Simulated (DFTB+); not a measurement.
DFTB+ input (SCC-DFTB): The folder sk holds the Slater-Koster set scc that CP2K ships.

```
Geometry = xyzFormat {
12

N     -0.00213402     0.04214599     0.37919140
C     -0.00747060     1.44661146    -0.18378675
C      1.17873129    -0.64720590    -0.07181221
C     -1.17037410    -0.66082446    -0.08351890
H      0.86175233     1.94458640     0.29284521
H     -0.88711575     1.93444762     0.28412978
H      1.27604701    -0.62910707    -1.18225025
H      1.17565772    -1.69085337     0.27324375
H      2.07028400    -0.15669671     0.33315067
H     -1.25682128    -0.64379097    -1.19487271
H     -2.07154558    -0.18070831     0.31251001
H     -1.15863979    -1.70438609     0.26161086
}
Driver = GeometryOptimization {
  Optimizer = Rational {}
  MaxSteps = 500
  OutputPrefix = "geo_end"
  Convergence { GradElem = 1e-5 }
}
Hamiltonian = DFTB {
  SCC = Yes
  SCCTolerance = 1e-8
  MaxSCCIterations = 300
  Charge = -1
  SlaterKosterFiles = Type2FileNames {
    Prefix = "sk/"
    Separator = ""
    Suffix = ".spl"
    LowerCaseTypeName = Yes
  }
  MaxAngularMomentum {
    C = "p"
    H = "s"
    N = "p"
  }
  Filling = Fermi { Temperature [K] = 0 }
}
ParserOptions { ParserVersion = 14 }
```

Output:

```
|===============================================================================
|
|  DFTB+ development version
|
|  Copyright (C) 2006 - 2025  DFTB+ developers group
|
|===============================================================================
|
|  When publishing results obtained with DFTB+, please cite the following
|  reference:
|
|    Recent Developments in DFTB+, a Software Package for Efficient Atomistic
|    Quantum Mechanical Simulations, J. Phys. Chem. A 129, 5373−5390 (2025).
|    [https://doi.org/10.1021/acs.jpca.5c01146]
|
|  You should also cite additional publications crediting the parametrization
|  data you use. Please consult the documentation of the SK-files for the
|  references.
|
|===============================================================================

Reading input file 'dftb_in.hsd'
Parser version: 14

--------------------------------------------------------------------------------
Reading SK-files:
./sk/nn.spl
./sk/nc.spl
./sk/nh.spl
./sk/cc.spl
./sk/ch.spl
./sk/hh.spl
Done.

Processed input in HSD format written to 'dftb_pin.hsd'

Starting initialization...
--------------------------------------------------------------------------------
WARNING!
-> Dipole printed for a charged system : origin dependent quantity
Mode:                        Geometry optimisation relaxation
Self consistent charges:     Yes
SCC-tolerance:                 0.100000E-07
Max. scc iterations:                    300
Shell resolved Hubbard:      No
Spin polarisation:           No
Nr. of up electrons:            13.000000
Nr. of down electrons:          13.000000
Periodic boundaries:         No
Electronic solver:           Relatively robust
Mixer:                       Broyden mixer
Mixing parameter:                  0.200000
Nr. of chrg. vec. in memory:            300
Max. SCC-cycles:                        300
Max. nr. of geometry steps:             500
Electronic temperature:              0.100000E-07 H      0.272114E-06 eV
Initial charges:             Set automatically (system chrg:  -0.100E+01)
Included shells:             N:  s, p
                             C:  s, p
                             H:  s
[...]
    3      -0.00330520
    4      -0.00330626
    5      -0.04631057
    6      -0.04631183
    7      -0.02818153
    8      -0.03924198
    9       0.01006135
   10      -0.02817972
   11       0.01006438
   12      -0.03924345

Nr. of electrons (up):     26.00000000
Atom populations (up)
 Atom       Population
    1       5.14576189
    2       4.64028330
    3       4.00330520
    4       4.00330626
    5       1.04631057
    6       1.04631183
    7       1.02818153
    8       1.03924198
    9       0.98993865
   10       1.02817972
   11       0.98993562
   12       1.03924345

l-shell populations (up)
 Atom Sh.   l       Population
    1   1   0       1.39549159
    1   2   1       3.75027030
    2   1   0       1.46380230
    2   2   1       3.17648100
    3   1   0       1.21996861
    3   2   1       2.78333660
    4   1   0       1.21996895
    4   2   1       2.78333731
    5   1   0       1.04631057
    6   1   0       1.04631183
    7   1   0       1.02818153
    8   1   0       1.03924198
    9   1   0       0.98993865
   10   1   0       1.02817972
   11   1   0       0.98993562
   12   1   0       1.03924345

Orbital populations (up)
 Atom Sh.   l   m       Population  Label
    1   1   0   0       1.39549159  s
    1   2   1  -1       1.09175186  p_y
    1   2   1   0       1.72444748  p_z
    1   2   1   1       0.93407096  p_x
    2   1   0   0       1.46380230  s
    2   2   1  -1       0.74808185  p_y
    2   2   1   0       1.53540777  p_z
    2   2   1   1       0.89299138  p_x
    3   1   0   0       1.21996861  s
    3   2   1  -1       0.91246872  p_y
    3   2   1   0       0.92583250  p_z
    3   2   1   1       0.94503538  p_x
    4   1   0   0       1.21996895  s
    4   2   1  -1       0.91241696  p_y
    4   2   1   0       0.92558669  p_z
    4   2   1   1       0.94533366  p_x
    5   1   0   0       1.04631057  s
    6   1   0   0       1.04631183  s
    7   1   0   0       1.02818153  s
    8   1   0   0       1.03924198  s
    9   1   0   0       0.98993865  s
   10   1   0   0       1.02817972  s
   11   1   0   0       0.98993562  s
   12   1   0   0       1.03924345  s

Fermi level:                         0.2959355627 H            8.0528 eV
Band energy:                        -3.8642925058 H         -105.1527 eV
TS:                                  0.0000000000 H            0.0000 eV
Band free energy (E-TS):            -3.8642925058 H         -105.1527 eV
Extrapolated E(0K):                 -3.8642925058 H         -105.1527 eV
Input / Output electrons (q):     26.0000000000     26.0000000000

Energy H0:                         -10.7845222060 H         -293.4618 eV
Energy SCC:                          0.1642375142 H            4.4691 eV
Total Electronic energy:           -10.6202846919 H         -288.9927 eV
Repulsive energy:                    0.2003397426 H            5.4515 eV
Total energy:                      -10.4199449492 H         -283.5411 eV
Extrapolated to 0:                 -10.4199449492 H         -283.5411 eV
Total Mermin free energy:          -10.4199449492 H         -283.5411 eV
Force related energy:              -10.4199449492 H         -283.5411 eV

Non-constrained calculation

SCC converged

Full geometry written in geo_end.{xyz|gen}

Warning: dipole moment is not defined absolutely!
Dipole moment:    0.01040795   -1.88841558    0.14770732 au
Dipole moment:    0.02645436   -4.79987402    0.37543458 Debye

Geometry converged
```

The dipole moment of an ion depends on the origin.
